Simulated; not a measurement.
# CHB (triplet): wB97M-V, HSE06 over a scan of the distance B1–H3, 6-31G, part 2 of 3

Gaussian basis; 6-31G, all electrons in the functionals.

### 8 wB97M-V, 1.857 Å

Contents of in.yaml:

```yaml
crystal:
  periodic: [false, false, false]
  atoms:
    - {symbol: B, position_ang: [0.000000, 0.000000, -0.136027]}
    - {symbol: C, position_ang: [0.000000, 0.000000, -1.584946]}
    - {symbol: H, position_ang: [0.000000, 0.000000, 1.720973]}
basis:
  gaussian: {orbitals: 6-31G}
magnetization: {spin_polarized: true, initial_magnetization: 2}
hamiltonian: {xc: {name: wB97M-V}}
output: {orbitals: {seedname: orbitals}}
```

On the command line:

```bash
> dft run in.yaml --threads 1 --pin off --events-out ev --progress --plain --max-ram 2393MiB
```

Log (excerpt; [...] marks lines left out):

```text
Functional definition: wB97M-V
  name "wB97M-V"
  cite "Mardirossian & Head-Gordon, J. Chem. Phys. 144, 214110 (2016) doi:10.1063/1.4952647"
  cite "Becke, J. Chem. Phys. 107, 8554 (1997) doi:10.1063/1.475007"
  cite "Vydrov & Van Voorhis, J. Chem. Phys. 133, 244103 (2010) doi:10.1063/1.3521275"
  # Of w^i u^j: cxij and so on, Table III.
[...]
  gx(w, u) = 1 - cx + cx01*u + cx10*w
[...]
285 factors; integrals over basis functions are off by at most 1.9e-4 eV
91 factors; integrals over basis functions are off by at most 9.3e-6 eV
[...]
mean field -1719.46762767 eV, -63.1892698197 hartree, gradient 3.5e-5 eV, S^2 2.029184; 1 other end points of the search recorded, 0 dependent functions left out
reference -1719.46765007 eV, -63.1892706429 hartree; 7, 5 occupied and 13, 15 virtual orbitals, 285 factors
Total energy: -1719.46765007 eV, -63.1892706429 hartree
```

It took 1.7 s on 1 thread of Arm Neoverse V2, shared host.

From the report: ⟨S²⟩ of the determinant 2.029 (pure triplet: 2.00).

From 1.179 Å: +55.9 kcal/mol.

### 9 wB97M-V, 2.209 Å

Contents of in.yaml:

```yaml
crystal:
  periodic: [false, false, false]
  atoms:
    - {symbol: B, position_ang: [0.000000, 0.000000, -0.253360]}
    - {symbol: C, position_ang: [0.000000, 0.000000, -1.702279]}
    - {symbol: H, position_ang: [0.000000, 0.000000, 1.955640]}
basis:
  gaussian: {orbitals: 6-31G}
magnetization: {spin_polarized: true, initial_magnetization: 2}
hamiltonian: {xc: {name: wB97M-V}}
output: {orbitals: {seedname: orbitals}}
```

The command is unchanged.

Log (excerpt; [...] marks lines left out):

```text
Functional definition: wB97M-V
  name "wB97M-V"
  cite "Mardirossian & Head-Gordon, J. Chem. Phys. 144, 214110 (2016) doi:10.1063/1.4952647"
  cite "Becke, J. Chem. Phys. 107, 8554 (1997) doi:10.1063/1.475007"
  cite "Vydrov & Van Voorhis, J. Chem. Phys. 133, 244103 (2010) doi:10.1063/1.3521275"
  # Of w^i u^j: cxij and so on, Table III.
[...]
  gx(w, u) = 1 - cx + cx01*u + cx10*w
[...]
285 factors; integrals over basis functions are off by at most 1.4e-4 eV
91 factors; integrals over basis functions are off by at most 1.3e-5 eV
[...]
mean field -1718.23206219 eV, -63.1438636259 hartree, gradient 1.3e-5 eV, S^2 2.346271; 1 other end points of the search recorded, 0 dependent functions left out
reference -1718.23208506 eV, -63.1438644664 hartree; 7, 5 occupied and 13, 15 virtual orbitals, 285 factors
Total energy: -1718.23208506 eV, -63.1438644664 hartree
```

Wall time 1.5 s (1 thread of Arm Neoverse V2, shared host).

From the report: ⟨S²⟩ of the determinant 2.346 (pure triplet: 2.00).

From 1.179 Å: +84.4 kcal/mol.

### 10 wB97M-V, 2.539 Å

Contents of in.yaml:

```yaml
crystal:
  periodic: [false, false, false]
  atoms:
    - {symbol: B, position_ang: [0.000000, 0.000000, -0.363360]}
    - {symbol: C, position_ang: [0.000000, 0.000000, -1.812279]}
    - {symbol: H, position_ang: [0.000000, 0.000000, 2.175640]}
basis:
  gaussian: {orbitals: 6-31G}
magnetization: {spin_polarized: true, initial_magnetization: 2}
hamiltonian: {xc: {name: wB97M-V}}
output: {orbitals: {seedname: orbitals}}
```

Launched as before.

Log (excerpt; [...] marks lines left out):

```text
Functional definition: wB97M-V
  name "wB97M-V"
  cite "Mardirossian & Head-Gordon, J. Chem. Phys. 144, 214110 (2016) doi:10.1063/1.4952647"
  cite "Becke, J. Chem. Phys. 107, 8554 (1997) doi:10.1063/1.475007"
  cite "Vydrov & Van Voorhis, J. Chem. Phys. 133, 244103 (2010) doi:10.1063/1.3521275"
  # Of w^i u^j: cxij and so on, Table III.
[...]
  gx(w, u) = 1 - cx + cx01*u + cx10*w
[...]
285 factors; integrals over basis functions are off by at most 1.4e-4 eV
91 factors; integrals over basis functions are off by at most 1.7e-5 eV
[...]
mean field -1717.68853619 eV, -63.1238894138 hartree, gradient 2.2e-5 eV, S^2 2.738354; 3 other end points of the search recorded, 0 dependent functions left out
reference -1717.68855978 eV, -63.1238902806 hartree; 7, 5 occupied and 13, 15 virtual orbitals, 285 factors
Total energy: -1717.68855978 eV, -63.1238902806 hartree
```

Wall time 4.7 s (1 thread of Arm Neoverse V2, shared host).

From the report: ⟨S²⟩ of the determinant 2.738 (pure triplet: 2.00). The determinant is far from a pure spin state, so its energy mixes those of several spin states (harmless only where they are near-degenerate, as at dissociation).

From 1.179 Å: +96.9 kcal/mol.

### 11 wB97M-V, 3.235 Å

Contents of in.yaml:

```yaml
crystal:
  periodic: [false, false, false]
  atoms:
    - {symbol: B, position_ang: [0.000000, 0.000000, -0.595360]}
    - {symbol: C, position_ang: [0.000000, 0.000000, -2.044279]}
    - {symbol: H, position_ang: [0.000000, 0.000000, 2.639640]}
basis:
  gaussian: {orbitals: 6-31G}
magnetization: {spin_polarized: true, initial_magnetization: 2}
hamiltonian: {xc: {name: wB97M-V}}
output: {orbitals: {seedname: orbitals}}
```

Same command.

Log (excerpt; [...] marks lines left out):

```text
Functional definition: wB97M-V
  name "wB97M-V"
  cite "Mardirossian & Head-Gordon, J. Chem. Phys. 144, 214110 (2016) doi:10.1063/1.4952647"
  cite "Becke, J. Chem. Phys. 107, 8554 (1997) doi:10.1063/1.475007"
  cite "Vydrov & Van Voorhis, J. Chem. Phys. 133, 244103 (2010) doi:10.1063/1.3521275"
  # Of w^i u^j: cxij and so on, Table III.
[...]
  gx(w, u) = 1 - cx + cx01*u + cx10*w
[...]
285 factors; integrals over basis functions are off by at most 1.8e-4 eV
91 factors; integrals over basis functions are off by at most 2.9e-5 eV
[...]
mean field -1717.41270557 eV, -63.1137528256 hartree, gradient 6.9e-6 eV, S^2 2.973624; 14 other end points of the search recorded, 0 dependent functions left out
reference -1717.41273025 eV, -63.1137537327 hartree; 7, 5 occupied and 13, 15 virtual orbitals, 285 factors
Total energy: -1717.41273025 eV, -63.1137537327 hartree
```

Run time: 17 s. Hardware: 1 thread of Arm Neoverse V2, shared host.

From the report: ⟨S²⟩ of the determinant 2.974 (pure triplet: 2.00). The determinant is far from a pure spin state, so its energy mixes those of several spin states (harmless only where they are near-degenerate, as at dissociation).

From 1.179 Å: +103.3 kcal/mol.

### 12 wB97M-V, 3.994 Å

Contents of in.yaml:

```yaml
crystal:
  periodic: [false, false, false]
  atoms:
    - {symbol: B, position_ang: [0.000000, 0.000000, -0.848360]}
    - {symbol: C, position_ang: [0.000000, 0.000000, -2.297279]}
    - {symbol: H, position_ang: [0.000000, 0.000000, 3.145640]}
basis:
  gaussian: {orbitals: 6-31G}
magnetization: {spin_polarized: true, initial_magnetization: 2}
hamiltonian: {xc: {name: wB97M-V}}
output: {forces: true, orbitals: {seedname: orbitals}}
```

Same command.

Log:

```text
Functional definition: wB97M-V
  name "wB97M-V"
  cite "Mardirossian & Head-Gordon, J. Chem. Phys. 144, 214110 (2016) doi:10.1063/1.4952647"
  cite "Becke, J. Chem. Phys. 107, 8554 (1997) doi:10.1063/1.475007"
  cite "Vydrov & Van Voorhis, J. Chem. Phys. 133, 244103 (2010) doi:10.1063/1.3521275"
  # Of w^i u^j: cxij and so on, Table III.
  parameter omega = 0.3/bohr
  parameter cx = 0.15
  parameter cx01 = 1.007
  parameter cx10 = 0.259
  parameter css00 = 0.443
  parameter css04 = -1.437
  parameter css10 = -4.535
  parameter css20 = -3.390
  parameter css43 = 4.278
  parameter cos00 = 1.000
  parameter cos10 = 1.358
  parameter cos20 = 2.924
  parameter cos21 = -8.812
  parameter cos60 = -1.390
  parameter cos61 = 9.142
  parameter b = 6.0
  parameter c = 0.01
  gx(w, u) = 1 - cx + cx01*u + cx10*w
  gss(w, u) = css00 + css04*u^4 + css10*w + css20*w^2 + css43*w^4*u^3
  gos(w, u) = cos00 + cos10*w + (cos20 + cos21*u)*w^2 + (cos60 + cos61*u)*w^6
  exchange = spin_sum(e_x_unif_sr(omega)*gx(b97_w, b97_u_x)) + cx*exact_x_sr(omega) + exact_x_lr(omega)
  correlation = spin_sum(e_c_pw_mod_same_spin*gss(b97_w, b97_u_same))
      + integral(e_c_pw_mod_opposite_spin*gos(b97_w_opposite, b97_u_opposite)) + vv10(b, c)
285 factors; integrals over basis functions are off by at most 2.5e-4 eV
91 factors; integrals over basis functions are off by at most 3.2e-5 eV
mean field evaluation 1: about -1713.5978 eV, gradient 1.8e1 eV
mean field evaluation 2: about -1707.2086 eV, gradient 3.8e1 eV
mean field evaluation 4: about -1716.1644 eV, gradient 4.8e-1 eV
mean field evaluation 8: about -1716.1623 eV, gradient 1.4e-1 eV
mean field evaluation 16: about -1716.5661 eV, gradient 1.8e-4 eV
mean field evaluation 32: about -1717.3814 eV, gradient 7.9e-2 eV
mean field evaluation 64: about -1716.5079 eV, gradient 3.0e0 eV
mean field evaluation 96: about -1716.5529 eV, gradient 1.2e-1 eV
mean field -1717.38150055 eV, -63.1126060624 hartree, gradient 1.9e-6 eV, S^2 3.000104; 12 other end points of the search recorded, 0 dependent functions left out
the calculation of the forces begins
reference -1717.38152761 eV, -63.1126070566 hartree; 7, 5 occupied and 13, 15 virtual orbitals, 285 factors
Total energy: -1717.38152761 eV, -63.1126070566 hartree
Atom 0 at     0.000000     0.000000    -0.848360 Å, force    -0.000000     0.000000     2.065951 eV/Å
Atom 1 at     0.000000     0.000000    -2.297279 Å, force    -0.000000    -0.000000    -2.048430 eV/Å
Atom 2 at     0.000000     0.000000     3.145640 Å, force     0.000000    -0.000000    -0.017521 eV/Å
Dipole moment:    -0.000000    -0.000000     0.261808 e Å
```

It took 13 s on 1 thread of Arm Neoverse V2, shared host.

From the report: ⟨S²⟩ of the determinant 3.000 (pure triplet: 2.00). The determinant is far from a pure spin state, so its energy mixes those of several spin states (harmless only where they are near-degenerate, as at dissociation).

From 1.179 Å: +104.0 kcal/mol.

### 13 HSE06, 0.937 Å

Contents of in.yaml:

```yaml
crystal:
  periodic: [false, false, false]
  atoms:
    - {symbol: B, position_ang: [0.000000, 0.000000, 0.170640]}
    - {symbol: C, position_ang: [0.000000, 0.000000, -1.278279]}
    - {symbol: H, position_ang: [0.000000, 0.000000, 1.107640]}
basis:
  gaussian: {orbitals: 6-31G}
magnetization: {spin_polarized: true, initial_magnetization: 2}
hamiltonian: {xc: {name: HSE06}}
```

Same command.

Log (excerpt; [...] marks lines left out):

```text
Functional definition: HSE06
  name "HSE06"
  cite "Heyd, Scuseria & Ernzerhof, J. Chem. Phys. 118, 8207 (2003) doi:10.1063/1.1564060"
  cite "Krukau, Vydrov, Izmaylov & Scuseria, J. Chem. Phys. 125, 224106 (2006) doi:10.1063/1.2404663"
  cite "Heyd & Scuseria, J. Chem. Phys. 120, 7274 (2004) doi:10.1063/1.1668634"
  cite "Ernzerhof & Perdew, J. Chem. Phys. 109, 3313 (1998) doi:10.1063/1.476928"
[...]
285 factors; integrals over basis functions are off by at most 1.3e-4 eV
36 factors; integrals over basis functions are off by at most 3.7e-7 eV
[...]
mean field -1718.94087968 eV, -63.1699121881 hartree, gradient 5.9e-6 eV, S^2 2.004185; 1 other end points of the search recorded, 0 dependent functions left out
reference -1718.94090132 eV, -63.1699129836 hartree; 7, 5 occupied and 13, 15 virtual orbitals, 285 factors
Total energy: -1718.94090132 eV, -63.1699129836 hartree
```

It took 0.6 s on 1 thread of Arm Neoverse V2, shared host.

From the report: ⟨S²⟩ of the determinant 2.004 (pure triplet: 2.00).

### 14 HSE06, 1.038 Å

Contents of in.yaml:

```yaml
crystal:
  periodic: [false, false, false]
  atoms:
    - {symbol: B, position_ang: [0.000000, 0.000000, 0.136973]}
    - {symbol: C, position_ang: [0.000000, 0.000000, -1.311946]}
    - {symbol: H, position_ang: [0.000000, 0.000000, 1.174973]}
basis:
  gaussian: {orbitals: 6-31G}
magnetization: {spin_polarized: true, initial_magnetization: 2}
hamiltonian: {xc: {name: HSE06}}
```

The command is unchanged.

Log (excerpt; [...] marks lines left out):

```text
Functional definition: HSE06
  name "HSE06"
  cite "Heyd, Scuseria & Ernzerhof, J. Chem. Phys. 118, 8207 (2003) doi:10.1063/1.1564060"
  cite "Krukau, Vydrov, Izmaylov & Scuseria, J. Chem. Phys. 125, 224106 (2006) doi:10.1063/1.2404663"
  cite "Heyd & Scuseria, J. Chem. Phys. 120, 7274 (2004) doi:10.1063/1.1668634"
  cite "Ernzerhof & Perdew, J. Chem. Phys. 109, 3313 (1998) doi:10.1063/1.476928"
[...]
285 factors; integrals over basis functions are off by at most 1.7e-4 eV
37 factors; integrals over basis functions are off by at most 3.7e-7 eV
[...]
mean field -1719.81485759 eV, -63.2020302840 hartree, gradient 1.5e-6 eV, S^2 2.004559; 1 other end points of the search recorded, 0 dependent functions left out
reference -1719.81487959 eV, -63.2020310925 hartree; 7, 5 occupied and 13, 15 virtual orbitals, 285 factors
Total energy: -1719.81487959 eV, -63.2020310925 hartree
```

It took 0.6 s on 1 thread of Arm Neoverse V2, shared host.

From the report: ⟨S²⟩ of the determinant 2.005 (pure triplet: 2.00).

### 15 HSE06, 1.179 Å

Contents of in.yaml:

```yaml
crystal:
  periodic: [false, false, false]
  atoms:
    - {symbol: B, position_ang: [0.000000, 0.000000, 0.090069]}
    - {symbol: C, position_ang: [0.000000, 0.000000, -1.358850]}
    - {symbol: H, position_ang: [0.000000, 0.000000, 1.268781]}
basis:
  gaussian: {orbitals: 6-31G}
magnetization: {spin_polarized: true, initial_magnetization: 2}
hamiltonian: {xc: {name: HSE06}}
```

The command is unchanged.

Log (excerpt; [...] marks lines left out):

```text
Functional definition: HSE06
  name "HSE06"
  cite "Heyd, Scuseria & Ernzerhof, J. Chem. Phys. 118, 8207 (2003) doi:10.1063/1.1564060"
  cite "Krukau, Vydrov, Izmaylov & Scuseria, J. Chem. Phys. 125, 224106 (2006) doi:10.1063/1.2404663"
  cite "Heyd & Scuseria, J. Chem. Phys. 120, 7274 (2004) doi:10.1063/1.1668634"
  cite "Ernzerhof & Perdew, J. Chem. Phys. 109, 3313 (1998) doi:10.1063/1.476928"
[...]
285 factors; integrals over basis functions are off by at most 2.2e-4 eV
37 factors; integrals over basis functions are off by at most 3.7e-7 eV
[...]
mean field -1720.15556288 eV, -63.2145509726 hartree, gradient 3.8e-6 eV, S^2 2.005285; 1 other end points of the search recorded, 0 dependent functions left out
reference -1720.15558551 eV, -63.2145518041 hartree; 7, 5 occupied and 13, 15 virtual orbitals, 285 factors
Total energy: -1720.15558551 eV, -63.2145518041 hartree
```

Run time: 0.6 s. Hardware: 1 thread of Arm Neoverse V2, shared host.

From the report: ⟨S²⟩ of the determinant 2.005 (pure triplet: 2.00).

### 16 HSE06, 1.325 Å

Contents of in.yaml:

```yaml
crystal:
  periodic: [false, false, false]
  atoms:
    - {symbol: B, position_ang: [0.000000, 0.000000, 0.041306]}
    - {symbol: C, position_ang: [0.000000, 0.000000, -1.407613]}
    - {symbol: H, position_ang: [0.000000, 0.000000, 1.366306]}
basis:
  gaussian: {orbitals: 6-31G}
magnetization: {spin_polarized: true, initial_magnetization: 2}
hamiltonian: {xc: {name: HSE06}}
```

The command is unchanged.

Log (excerpt; [...] marks lines left out):

```text
Functional definition: HSE06
  name "HSE06"
  cite "Heyd, Scuseria & Ernzerhof, J. Chem. Phys. 118, 8207 (2003) doi:10.1063/1.1564060"
  cite "Krukau, Vydrov, Izmaylov & Scuseria, J. Chem. Phys. 125, 224106 (2006) doi:10.1063/1.2404663"
  cite "Heyd & Scuseria, J. Chem. Phys. 120, 7274 (2004) doi:10.1063/1.1668634"
  cite "Ernzerhof & Perdew, J. Chem. Phys. 109, 3313 (1998) doi:10.1063/1.476928"
[...]
285 factors; integrals over basis functions are off by at most 2.5e-4 eV
37 factors; integrals over basis functions are off by at most 3.7e-7 eV
[...]
mean field -1719.93155327 eV, -63.2063187712 hartree, gradient 2.9e-6 eV, S^2 2.006411; 1 other end points of the search recorded, 0 dependent functions left out
reference -1719.93157631 eV, -63.2063196178 hartree; 7, 5 occupied and 13, 15 virtual orbitals, 285 factors
Total energy: -1719.93157631 eV, -63.2063196178 hartree
```

It took 0.57 s on 1 thread of Arm Neoverse V2, shared host.

From the report: ⟨S²⟩ of the determinant 2.006 (pure triplet: 2.00).

From 1.179 Å: +5.2 kcal/mol.

[end of part 2 of 3]
